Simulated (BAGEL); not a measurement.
# C4H9Cl (SMILES CC(C)(C)Cl): B3LYP/cc-pVDZ (density fitting with cc-pvqz-jkfit)

Aim: the energy change on altering one bond length of C4H9Cl at B3LYP/cc-pVDZ (density fitting with cc-pvqz-jkfit), from 2 runs. 

The results are computed with BAGEL 1.2.2.

4 further runs of the same task are left out: 3 that didn't finish, 1 set aside as unsound or not needed. Runs told in other sessions of the task aren't counted.

**The experiment to reproduce.**

NIST CCCBDB quotes, for the gas: dipole moment 2.13 D.

The results are compared with them further down.

## (1) The molecule

The species is C4H9Cl (14 atoms), meant as a singlet with charge 0. As SMILES, `CC(C)(C)Cl`. The coordinates come from a PBE0-D4/def2-TZVP relaxation.

Bond lengths: C1–C2 1.516 Å, C2–C3 1.516 Å, C2–C4 1.516 Å, C2–Cl5 1.821 Å, C1–H6 1.091 Å, C1–H7 1.091 Å, C1–H8 1.094 Å, C3–H9 1.091 Å, C3–H10 1.091 Å, C3–H11 1.094 Å, C4–H12 1.094 Å, C4–H13 1.091 Å, C4–H14 1.091 Å. Some angles: C1–C2–C3 111.5°, C1–C2–C4 111.5°, C1–C2–Cl5 107.3°, C3–C2–C4 111.5°, C3–C2–Cl5 107.3°, C4–C2–Cl5 107.3°, C2–C1–H6 111.0°, C2–C1–H7 111.0°, C2–C1–H8 109.4°, C2–C3–H9 111.0°.

## (2) The energy at B3LYP/cc-pVDZ (density fitting with cc-pvqz-jkfit)

input.json

```json
{ "bagel": [

{
  "title": "molecule",
  "basis": "cc-pvdz.json",
  "df_basis": "cc-pvqz-jkfit",
  "angstrom": true,
  "geometry": [
    { "atom": "C", "xyz": [   -1.325910,    0.550750,    0.216490 ] },
    { "atom": "C", "xyz": [    0.118880,    0.274420,   -0.149880 ] },
    { "atom": "C", "xyz": [    0.968360,    0.029210,    1.081490 ] },
    { "atom": "C", "xyz": [    0.233390,   -0.866490,   -1.141460 ] },
    { "atom": "Cl", "xyz": [    0.766190,    1.768450,   -0.965930 ] },
    { "atom": "H", "xyz": [   -1.400450,    1.399320,    0.897950 ] },
    { "atom": "H", "xyz": [   -1.919640,    0.767030,   -0.672740 ] },
    { "atom": "H", "xyz": [   -1.750110,   -0.328540,    0.710670 ] },
    { "atom": "H", "xyz": [    0.912000,    0.874080,    1.769260 ] },
    { "atom": "H", "xyz": [    2.013220,   -0.127740,    0.810070 ] },
    { "atom": "H", "xyz": [    0.607350,   -0.864120,    1.600060 ] },
    { "atom": "H", "xyz": [   -0.146780,   -1.785000,   -0.684180 ] },
    { "atom": "H", "xyz": [    1.272490,   -1.029390,   -1.430860 ] },
    { "atom": "H", "xyz": [   -0.348990,   -0.661980,   -2.040930 ] }
  ]
},
{ "title": "ks", "xc_func": "b3lyp" },
{ "title": "print", "file": "orbitals.molden", "orbitals": true }

]}
```

The basis set cc-pVDZ is read from a file made from the Basis Set Exchange's data (not shown).

The run is started by

```bash
BAGEL_NUM_THREADS=1 BAGEL input.json > input.out
```

The program printed:

```text
* using 1 threads per process

  ===============================================================
  ===============================================================

  *** Geometry ***

  { "atom" : "C", "xyz" : [     -2.505607,      1.040767,      0.409107 ] },
  { "atom" : "C", "xyz" : [      0.224651,      0.518579,     -0.283232 ] },
  { "atom" : "C", "xyz" : [      1.829935,      0.055199,      2.043720 ] },
  { "atom" : "C", "xyz" : [      0.441043,     -1.637429,     -2.157047 ] },
  { "atom" : "Cl", "xyz" : [      1.447889,      3.341886,     -1.825343 ] },
  { "atom" : "H", "xyz" : [     -2.646467,      2.644332,      1.696880 ] },
  { "atom" : "H", "xyz" : [     -3.627594,      1.449477,     -1.271294 ] },
  { "atom" : "H", "xyz" : [     -3.307229,     -0.620851,      1.342972 ] },
  { "atom" : "H", "xyz" : [      1.723430,      1.651772,      3.343417 ] },
  { "atom" : "H", "xyz" : [      3.804434,     -0.241394,      1.530810 ] },
  { "atom" : "H", "xyz" : [      1.147725,     -1.632950,      3.023675 ] },
  { "atom" : "H", "xyz" : [     -0.277374,     -3.373161,     -1.292913 ] },
  { "atom" : "H", "xyz" : [      2.404658,     -1.945265,     -2.703934 ] },
  { "atom" : "H", "xyz" : [     -0.659496,     -1.250961,     -3.856799 ] },

  Number of auxiliary basis functions:     1031

  Since a DF basis is specified, we compute 2- and 3-index integrals:
    o Being stored without compression. Storage requirement is 0.117 GB

  Number of basis functions:      119
  Number of electrons      :       50

    * METHOD: MOLECULE                             1.82

  *** Kohn-Sham DFT ***

    * Removing 30365 points whose weight is below 1.00e-10
    * Grid points: 178319

  === Nuclear Repulsion ===
   242.0863189756

       - DIIS with orbital gradients will be used.

  === KS iteration (b3lyp / cc-pvdz.json) ===
      0       -548.95995789          0.09512025           1.27
      1       -466.54216097          0.17272203           1.27
      2       -516.74868807          0.09645777           1.23
      3       -585.76218666          0.10643227           1.26
      4       -599.06813268          0.08727277           1.27
      5       -595.09761385          0.10156140           1.25
      6       -593.98065015          0.10315269           1.26
      7       -595.16136617          0.09512189           1.25
      8       -523.09332803          0.13405511           1.25
      9       -609.28884875          0.06385198           1.26
     10       -615.20849173          0.04758348           1.26
     11       -618.01501894          0.00814183           1.26
     12       -618.03720038          0.00447659           1.27
     13       -618.07928011          0.00114855           1.27
     14       -618.08017008          0.00070229           1.27
     15       -618.08079216          0.00017429           1.27
     16       -618.08081582          0.00005617           1.26
     17       -618.08081927          0.00001363           1.26
     18       -618.08081950          0.00000649           1.30
     19       -618.08081954          0.00000123           1.29
     20       -618.08081954          0.00000065           1.27
     21       -618.08081955          0.00000010           1.27
     22       -618.08081954          0.00000005           1.27
     23       -618.08081955          0.00000001           1.27
     24       -618.08081955          0.00000000           1.27
    * SCF iteration converged.

    * Permanent dipole moment:
           (    0.297457,     0.686585,    -0.375078) a.u.

    * METHOD: KS                                  33.09

    * METHOD: PRINT                                0.02

  ===============================================================
```

It took 35 s on 1 thread of Arm Neoverse V2, shared host; peak memory 0.97 GiB.

## (3) The distorted shape

job.json

```json
{ "bagel" : [

{
  "title" : "molecule",
  "basis" : "cc-pvdz.json",
  "df_basis" : "cc-pvqz-jkfit",
  "angstrom" : true,
  "geometry" : [
    { "atom" : "C", "xyz" : [   -1.520114,    0.102515,    0.461319 ] },
    { "atom" : "C", "xyz" : [   -0.075324,   -0.173815,    0.094949 ] },
    { "atom" : "C", "xyz" : [    0.774156,   -0.419025,    1.326319 ] },
    { "atom" : "C", "xyz" : [    0.039186,   -1.314725,   -0.896631 ] },
    { "atom" : "Cl", "xyz" : [    0.766190,    1.768450,   -0.965930 ] },
    { "atom" : "H", "xyz" : [   -1.594654,    0.951085,    1.142779 ] },
    { "atom" : "H", "xyz" : [   -2.113844,    0.318795,   -0.427911 ] },
    { "atom" : "H", "xyz" : [   -1.944314,   -0.776775,    0.955499 ] },
    { "atom" : "H", "xyz" : [    0.717796,    0.425845,    2.014089 ] },
    { "atom" : "H", "xyz" : [    1.819016,   -0.575975,    1.054899 ] },
    { "atom" : "H", "xyz" : [    0.413146,   -1.312355,    1.844889 ] },
    { "atom" : "H", "xyz" : [   -0.340984,   -2.233235,   -0.439351 ] },
    { "atom" : "H", "xyz" : [    1.078286,   -1.477625,   -1.186031 ] },
    { "atom" : "H", "xyz" : [   -0.543194,   -1.110215,   -1.796101 ] }
  ]
},
{
  "title" : "ks",
  "xc_func" : "b3lyp"
},
{
  "title" : "print",
  "file" : "orbitals.molden",
  "orbitals" : true
}

]}
```

The basis set cc-pVDZ is read from a file made from the Basis Set Exchange's data (not shown).

The run is started by

```bash
BAGEL_NUM_THREADS=1 BAGEL job.json > job.out
```

The program printed:

```text
* using 1 threads per process

  ===============================================================
  ===============================================================

  *** Geometry ***

  { "atom" : "C", "xyz" : [     -2.872599,      0.193725,      0.871767 ] },
  { "atom" : "C", "xyz" : [     -0.142342,     -0.328463,      0.179428 ] },
  { "atom" : "C", "xyz" : [      1.462943,     -0.791842,      2.506380 ] },
  { "atom" : "C", "xyz" : [      0.074051,     -2.484470,     -1.694387 ] },
  { "atom" : "Cl", "xyz" : [      1.447889,      3.341886,     -1.825343 ] },
  { "atom" : "H", "xyz" : [     -3.013459,      1.797290,      2.159539 ] },
  { "atom" : "H", "xyz" : [     -3.994586,      0.602435,     -0.808635 ] },
  { "atom" : "H", "xyz" : [     -3.674221,     -1.467892,      1.805631 ] },
  { "atom" : "H", "xyz" : [      1.356438,      0.804730,      3.806077 ] },
  { "atom" : "H", "xyz" : [      3.437442,     -1.088435,      1.993470 ] },
  { "atom" : "H", "xyz" : [      0.780733,     -2.479992,      3.486335 ] },
  { "atom" : "H", "xyz" : [     -0.644366,     -4.220203,     -0.830253 ] },
  { "atom" : "H", "xyz" : [      2.037665,     -2.792307,     -2.241274 ] },
  { "atom" : "H", "xyz" : [     -1.026488,     -2.098002,     -3.394139 ] },

  Number of auxiliary basis functions:     1031

  Since a DF basis is specified, we compute 2- and 3-index integrals:
    o Being stored without compression. Storage requirement is 0.117 GB

  Number of basis functions:      119
  Number of electrons      :       50

    * METHOD: MOLECULE                             1.85

  *** Kohn-Sham DFT ***

    * Removing 29414 points whose weight is below 1.00e-10
    * Grid points: 179270

  === Nuclear Repulsion ===
   223.1393087010

       - DIIS with orbital gradients will be used.

  === KS iteration (b3lyp / cc-pvdz.json) ===
      0       -550.26766087          0.08045669           1.25
      1       -468.69186112          0.16432218           1.25
      2       -513.30708294          0.09545335           1.25
      3       -586.06519303          0.10644286           1.25
      4       -598.68010471          0.08212132           1.25
      5       -598.57970075          0.08038970           1.26
      6       -598.55419484          0.07922940           1.26
      7       -601.34912285          0.06631784           1.26
      8       -518.35258714          0.13545199           1.27
      9       -616.60417686          0.03477104           1.27
     10       -617.54337572          0.02449946           1.27
     11       -618.00550778          0.00540744           1.27
     12       -618.03463207          0.00242956           1.27
     13       -618.04634112          0.00063737           1.27
     14       -618.04706447          0.00008364           1.28
     15       -618.04707109          0.00003431           1.28
     16       -618.04707211          0.00000828           1.27
     17       -618.04707218          0.00000242           1.28
     18       -618.04707219          0.00000034           1.30
     19       -618.04707219          0.00000032           1.24
     20       -618.04707219          0.00000005           1.24
     21       -618.04707219          0.00000001           1.26
     22       -618.04707219          0.00000000           1.26
    * SCF iteration converged.

    * Permanent dipole moment:
           (    0.630285,     1.454800,    -0.794655) a.u.

    * METHOD: KS                                  30.56

    * METHOD: PRINT                                0.02

  ===============================================================
```

Wall time 33 s (1 thread of Arm Neoverse V2, shared host); peak memory 0.97 GiB.

## (4) Outcome

Level: B3LYP/cc-pVDZ (density fitting with cc-pvqz-jkfit).

| quantity | value |
| --- | --- |
| first shape: total energy | -618.08082 Eh |
| first shape: dipole moment | 2.13 D |
| first shape: HOMO energy | -7.79 eV |
| first shape: LUMO energy | 0.84 eV |
| first shape: HOMO–LUMO gap | 8.63 eV |
| distorted shape: total energy | -618.04707 Eh |
| distorted shape: dipole moment | 4.51 D |
| distorted shape: HOMO energy | -7.21 eV |
| distorted shape: LUMO energy | -2.37 eV |
| distorted shape: HOMO–LUMO gap | 4.84 eV |
| energy change with the C2–Cl5 bond stretched from 1.821 to 2.368 Å | 0.918 eV |

**Reading.** With the C2–Cl5 bond stretched from 1.821 to 2.368 Å the energy rises by 0.92 eV (21.2 kcal/mol). The first shape isn't relaxed at this level, so the change isn't measured from a minimum. The measured dipole moment is 2.13 D (NIST CCCBDB); the computed value is within 0.01 D.
